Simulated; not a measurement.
CuAu (L1₀ or tetragonal B2, P4/mmm), LDA in a plane-wave PAW code, all energies at zero smearing, with the estimated change up to a 700 eV cutoff added, with one set of potentials and settings (totals compare only within such a set). Cell of 2 atoms (1 Cu, 1 Au): -19420.782 eV.

```tsv
element	reference phase	E (eV/atom)
Cu	Fm-3m, 1 atoms in the cell	-6555.7242
Au	Fm-3m, 1 atoms in the cell	-12864.9550
```

Formation energy per atom, worked out: (-19420.782 − 1×(-6555.7242) − 1×(-12864.9550))/2 = -0.052 eV/atom (-5 kJ per mol of atoms), at 0 K, without zero-point energy or fitted corrections.

Measured, for comparison: ΔH_f (eV/atom) -0.09 [room temperature; 320 K; as given in Niraj K. Nepal, Santosh Adhikari, Jefferson E. Bates et al., Physical review. B. (2019), arXiv:1905.09348] against -0.05. The calculation is for a static lattice.

The cell was relaxed with LDA under the symmetry of its start; of distortions, only those at the zone centre were tested. The run is not spin-polarised. The references are the lowest solids computed at this level, not always the standard phases. Scalar-relativistic: spin–orbit coupling is off unless named, which matters more the heavier the elements.

Potentials: the later of the program's two PAW sets.
